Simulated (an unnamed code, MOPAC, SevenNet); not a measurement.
Ladder of methods for the elastic constant C66 of rutile SnO2

Reference value: 207 GPa (measured, temperature not stated, no zero-point or thermal correction; as tabulated in Oses et al. (2018), arXiv:1811.08464).

### Question
Put these levels in order of the elastic constant C66 that they give for rutile SnO2, smallest first: PBEsol (unnamed code), PM6 semi-empirical Hartree-Fock (MOPAC) (MOPAC), SevenNet-l3i5 (SevenNet).

### Answer
SevenNet-l3i5 (167 GPa), PBEsol (191 GPa), PM6 semi-empirical Hartree-Fock (MOPAC) (243 GPa)

Unless a cell is named, each level is at its own relaxed cell (PM6 semi-empirical Hartree-Fock (MOPAC) 14.14, SevenNet-l3i5 12.61, PBEsol 12.18 Å³/atom).

Differences against the reference: PM6 semi-empirical Hartree-Fock (MOPAC) +17.4 %, SevenNet-l3i5 -19.3 %, PBEsol -7.7 %.

The reference has no zero-point or thermal correction, while the calculations are for a static lattice, so the differences are not the levels' errors alone.  PM6 semi-empirical Hartree-Fock (MOPAC): the method was fitted mainly to molecules. PM6 semi-empirical Hartree-Fock (MOPAC): the run uses a supercell at the zone centre in place of a k mesh. Each level is taken at its own relaxed cell. The unnamed code's density-functional and Hartree–Fock values are scalar-relativistic unless marked +SOC, with PAW data made under PBE.

Machine-learned potentials (SevenNet-l3i5) are trained on DFT data, which may include these solids.

Differences are worked out from the printed values.
